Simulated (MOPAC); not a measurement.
# C4H9N (cyclobutylamine) at PM6-DH2

What is the adiabatic ionisation energy of C4H9N (cyclobutylamine) at PM6-DH2? 

Program for the calculation: MOPAC 23.2.5.

1 further run of the same task is left out (set aside as unsound or not needed).

**The experiment to reproduce.**

From CRC Handbook of Chemistry and Physics, for the gas at 298.15 K: heat of formation 9.8 kcal/mol.

The runs below are set against these values where they give the same quantity.

### 1 The structure to begin with

The species is C4H9N (14 atoms), meant as a singlet with charge 0. As SMILES, `NC1CCC1`. All atoms were displaced at random from a relaxed shape. The run starts from this shape.

Bond lengths: N1–C2 1.459 Å, C2–C3 1.539 Å, C3–C4 1.533 Å, C2–C5 1.532 Å, C4–C5 1.540 Å, N1–H6 0.996 Å, N1–H7 0.995 Å, C2–H8 1.101 Å, C3–H9 1.094 Å, C3–H10 1.082 Å, C4–H11 1.075 Å, C4–H12 1.101 Å, C5–H13 1.091 Å, C5–H14 1.069 Å. Some angles: N1–C2–C3 113.9°, N1–C2–C5 114.3°, C3–C2–C5 89.7°, C2–C3–C4 88.6°, C3–C4–C5 89.6°, C2–C5–C4 88.6°, N1–C2–H8 112.0°, C3–C2–H8 112.0°, C5–C2–H8 113.1°, C2–N1–H6 109.3°.

### 2 A structure relaxation at PM6-DH2

Input file mol.mop:

```
GRADIENTS GNORM=0.05 CYCLES=300 EF PRECISE DISP PM6-DH2 AUX(PRECISION=6) T=10M THREADS=1
optimise of C4H9N
NC1CCC1
N     -1.123558     0.435800     1.444616
C     -0.618189    -0.246353     0.258123
C      0.849512    -0.695444     0.373788
C      1.117248    -0.044070    -0.988395
C     -0.232904     0.690667    -0.890639
H     -2.016729     0.828046     1.243100
H     -1.209680    -0.182573     2.219587
H     -1.277730    -1.069788    -0.057539
H      1.032187    -1.771951     0.440940
H      1.343253    -0.175790     1.184590
H      1.175547    -0.751197    -1.796476
H      1.995614     0.617761    -1.049624
H     -0.860110     0.627259    -1.781318
H     -0.130908     1.702584    -0.561268
```

The run is started by

```sh
mopac mol.mop
```

mol.out:

```text
MOPAC v23.2.5
PM6-DH2 CALCULATION RESULTS
[...]
 *  GNORM      - EXIT WHEN GRADIENT NORM DROPS BELOW 0.050
[...]
           Empirical Formula: C4 H9 N  =    14 atoms
      MOLECULAR POINT GROUP   :   Cs
[...]
 CYCLE:     1 TIME:   0.008 TIME LEFT: 10.00M  GRAD.:    57.001 HEAT:  4.644944
[...]
 CYCLE:    38 TIME:   0.008 TIME LEFT: 10.00M  GRAD.:     0.036 HEAT:  1.167808
[...]
     SCF FIELD WAS ACHIEVED
[...]
                              SUM =          1.16781 KCAL/MOL = FINAL HEAT OF FORMATION
          TOTAL ENERGY            =       -791.77868 EV
          ELECTRONIC ENERGY       =      -3278.32417 EV
          CORE-CORE REPULSION     =       2486.54548 EV
          COSMO AREA              =        118.68 SQUARE ANGSTROMS
          COSMO VOLUME            =        105.66 CUBIC ANGSTROMS
          GRADIENT NORM           =          0.03571          =       0.00954 PER ATOM
          IONIZATION POTENTIAL    =          9.292310 EV
          HOMO LUMO ENERGIES (EV) =         -9.292  3.488
          NO. OF FILLED LEVELS    =         15
          MOLECULAR WEIGHT        =         71.1218         POINT GROUP:  Cs
[...]
                             CARTESIAN COORDINATES
   1    N       -1.052610259     0.513810286     1.461899792
   2    C       -0.649626235    -0.271035511     0.269820734
   3    C        0.820393510    -0.776901347     0.336437589
   4    C        1.157557574     0.048456860    -0.927200928
   5    C       -0.280551484     0.616627011    -0.953709336
   6    H       -1.951998093     0.960013267     1.313510663
   7    H       -1.136331564    -0.084941153     2.277065660
   8    H       -1.369133338    -1.077009383     0.013425775
   9    H        0.937147412    -1.858293043     0.232679079
  10    H        1.363000956    -0.455625944     1.234634382
  11    H        1.426928383    -0.549787872    -1.803459577
  12    H        1.937380564     0.803418067    -0.777222470
  13    H       -0.849935340     0.403549810    -1.861560133
[...]
              NET ATOMIC CHARGES AND DIPOLE CONTRIBUTIONS
  ATOM NO.   TYPE          CHARGE      No. of ELECS.   s-Pop       p-Pop
    1          N          -0.548573        5.5486     1.59691     3.95167
    2          C           0.051338        3.9487     1.09420     2.85447
    3          C          -0.302397        4.3024     1.09964     3.20276
    4          C          -0.244775        4.2448     1.08929     3.15549
    5          C          -0.302584        4.3026     1.09964     3.20294
    6          H           0.209073        0.7909     0.79093
    7          H           0.209033        0.7910     0.79097
    8          H           0.093066        0.9069     0.90693
    9          H           0.131976        0.8680     0.86802
   10          H           0.153795        0.8462     0.84620
   11          H           0.128046        0.8720     0.87195
   12          H           0.136292        0.8637     0.86371
[...]
 DIPOLE           X         Y         Z       TOTAL
 POINT-CHG.    -0.285    -0.668    -0.484     0.872
 HYBRID        -0.848    -0.582     0.086     1.032
 SUM           -1.133    -1.250    -0.398     1.733
[...]
 * JOB ENDED NORMALLY *
[...]
```

Wall time 0.18 s (1 thread of Arm Neoverse V2, shared host).

Step by step:

```tsv
step	energy from the first frame kept (eV)	largest force (eV/Å)
0	0.0000	0.9136
2	-0.0830	0.3496
4	-0.0970	0.4003
6	-0.1027	0.2823
8	-0.1052	0.3749
10	-0.1107	0.3123
12	-0.1173	0.1243
14	-0.1235	0.1601
16	-0.1300	0.1949
18	-0.1357	0.1147
20	-0.1424	0.1046
22	-0.1467	0.1054
24	-0.1492	0.0804
26	-0.1504	0.0309
28	-0.1507	0.0145
30	-0.1507	0.0100
32	-0.1508	0.0045
34	-0.1508	0.0027
36	-0.1508	0.0011
37	-0.1508	0.0007
```

After the run. Bond lengths: N1–C2 1.483 Å, C2–C3 1.556 Å, C3–C4 1.547 Å, C2–C5 1.556 Å, C4–C5 1.547 Å, N1–H6 1.015 Å, N1–H7 1.015 Å, C2–H8 1.110 Å, C3–H9 1.093 Å, C3–H10 1.097 Å, C4–H11 1.095 Å, C4–H12 1.096 Å, C5–H13 1.093 Å, C5–H14 1.097 Å. Some angles: N1–C2–C3 113.2°, N1–C2–C5 113.2°, C3–C2–C5 89.7°, C2–C3–C4 89.9°, C3–C4–C5 90.4°, C2–C5–C4 89.9°, N1–C2–H8 113.2°, C3–C2–H8 112.7°, C5–C2–H8 112.7°, C2–N1–H6 110.9°.

### 3 The doublet cation: a geometry optimisation at PM6-DH2

Input file run.mop:

```
pm6-dh2 cycles=300 uhf disp gnorm=0.05 charge=1 aux(precision=9) threads=1
C4H9N, PM6-DH2

N     -1.052610 1     0.513810 1     1.461900 1
C     -0.649626 1    -0.271036 1     0.269821 1
C      0.820394 1    -0.776901 1     0.336438 1
C      1.157558 1     0.048457 1    -0.927201 1
C     -0.280551 1     0.616627 1    -0.953709 1
H     -1.951998 1     0.960013 1     1.313511 1
H     -1.136332 1    -0.084941 1     2.277066 1
H     -1.369133 1    -1.077009 1     0.013426 1
H      0.937147 1    -1.858293 1     0.232679 1
H      1.363001 1    -0.455626 1     1.234634 1
H      1.426928 1    -0.549788 1    -1.803460 1
H      1.937381 1     0.803418 1    -0.777222 1
H     -0.849935 1     0.403550 1    -1.861560 1
H     -0.335724 1     1.694801 1    -0.756481 1
```

The run is started by

```sh
mopac run.mop
```

run.out (excerpt; [...] marks lines left out):

```text
MOPAC v23.2.5
PM6-DH2 CALCULATION RESULTS
[...]
 *  GNORM      - EXIT WHEN GRADIENT NORM DROPS BELOW 0.050
[...]
           Empirical Formula: C4 H9 N  =    14 atoms
      MOLECULAR POINT GROUP   :   Cs
[...]
 CYCLE:     1 TIME:   0.008 TIME LEFT:  2.00D  GRAD.:   125.997 HEAT:  203.8391
[...]
 CYCLE:    79 TIME:   0.008 TIME LEFT:  2.00D  GRAD.:     0.417 HEAT:  187.4178
[...]
     SCF FIELD WAS ACHIEVED
[...]
                              SUM =        187.41779 KCAL/MOL = FINAL HEAT OF FORMATION
          TOTAL ENERGY            =       -783.70152 EV
          ELECTRONIC ENERGY       =      -3268.41088 EV
          CORE-CORE REPULSION     =       2484.70936 EV
          COSMO AREA              =        119.03 SQUARE ANGSTROMS
          COSMO VOLUME            =        105.96 CUBIC ANGSTROMS
          GRADIENT NORM           =          0.41713          =       0.11148 PER ATOM
          IONIZATION POTENTIAL    =         16.032509 EV
          ALPHA SOMO LUMO (EV)    =        -16.033 -4.419
          BETA  SOMO LUMO (EV)    =        -16.047 -7.289
          NO. OF ALPHA ELECTRONS  =         15
          NO. OF BETA  ELECTRONS  =         14
          MOLECULAR WEIGHT        =         71.1218         POINT GROUP:  Cs
[...]
                             CARTESIAN COORDINATES
[...]
              NET ATOMIC CHARGES AND DIPOLE CONTRIBUTIONS
  ATOM NO.   TYPE          CHARGE      No. of ELECS.   s-Pop       p-Pop
    1          N           0.044430        4.9556     1.45131     3.50426
    2          C          -0.124523        4.1245     1.12795     2.99657
    3          C          -0.259989        4.2600     1.10728     3.15271
    4          C          -0.236475        4.2365     1.09505     3.14143
    5          C          -0.261174        4.2612     1.10713     3.15404
    6          H           0.278740        0.7213     0.72126
    7          H           0.278790        0.7212     0.72121
    8          H           0.237502        0.7625     0.76250
    9          H           0.182786        0.8172     0.81721
   10          H           0.165954        0.8340     0.83405
   11          H           0.175416        0.8246     0.82458
   12          H           0.169764        0.8302     0.83024
[...]
                    (S**2)  =    0.762517
[...]
 * JOB ENDED NORMALLY *
[...]
```

It took 0.41 s on 1 thread of Arm Neoverse V2, shared host.

The path in brief:

```tsv
step	energy from the first frame kept (eV)	largest force (eV/Å)
0	0.0000	4.4660
4	-0.6276	0.7837
8	-0.6829	0.4895
12	-0.6981	0.1335
16	-0.7058	0.1363
20	-0.7077	0.0369
24	-0.7089	0.0450
28	-0.7105	0.0225
32	-0.7117	0.0181
36	-0.7121	0.0104
40	-0.7121	0.0110
44	-0.7121	0.0097
48	-0.7121	0.0089
52	-0.7121	0.0084
56	-0.7121	0.0081
60	-0.7121	0.0080
64	-0.7121	0.0079
68	-0.7121	0.0078
72	-0.7121	0.0079
76	-0.7121	0.0080
78	-0.7121	0.0087
```

After the run. Bond lengths: N1–C2 1.431 Å, C2–C3 1.559 Å, C3–C4 1.545 Å, C2–C5 1.558 Å, C4–C5 1.545 Å, N1–H6 1.016 Å, N1–H7 1.016 Å, C2–H8 1.139 Å, C3–H9 1.103 Å, C3–H10 1.099 Å, C4–H11 1.102 Å, C4–H12 1.101 Å, C5–H13 1.103 Å, C5–H14 1.099 Å. Some angles: N1–C2–C3 116.6°, N1–C2–C5 116.6°, C3–C2–C5 90.3°, C2–C3–C4 89.2°, C3–C4–C5 91.3°, C2–C5–C4 89.2°, N1–C2–H8 108.1°, C3–C2–H8 112.3°, C5–C2–H8 112.3°, C2–N1–H6 121.2°.

### 4 What came out

At PM6-DH2:

| quantity | value |
| --- | --- |
| run 1, PM6-DH2: total energy at the end | -29.09733 Eh |
| run 1, PM6-DH2: dipole moment | 1.73 D |
| run 1, PM6-DH2: HOMO energy | -9.29 eV |
| run 1, PM6-DH2: LUMO energy | 3.49 eV |
| run 1, PM6-DH2: HOMO–LUMO gap | 12.78 eV |
| run 1, PM6-DH2: dispersion energy | -2.64 kJ/mol |
| run 1, PM6-DH2: heat of formation | 1.2 kcal/mol |
| doublet cation: total energy at the end | -28.80050 Eh |
| doublet cation: HOMO energy (over α and β) | -16.03 eV |
| doublet cation: LUMO energy (over α and β) | -7.29 eV |
| doublet cation: dispersion energy | -2.70 kJ/mol |
| doublet cation: heat of formation | 187.4 kcal/mol |
| doublet cation: ⟨S²⟩ | 0.763 |
| adiabatic ionisation energy (to the doublet cation, no zero-point term) | 8.077 eV |

**Reading.** The adiabatic ionisation energy (to the doublet cation, no zero-point term) is 8.08 eV (186 kcal/mol). The optimisation (run 1, PM6-DH2) took 37 steps and changed the energy by -0.151 eV. The measured heat of formation at 298 K is 9.8 kcal/mol (CRC Handbook of Chemistry and Physics); the method is off by -8.7 kcal/mol. The optimisation (doublet cation) took 78 steps and changed the energy by -0.712 eV.
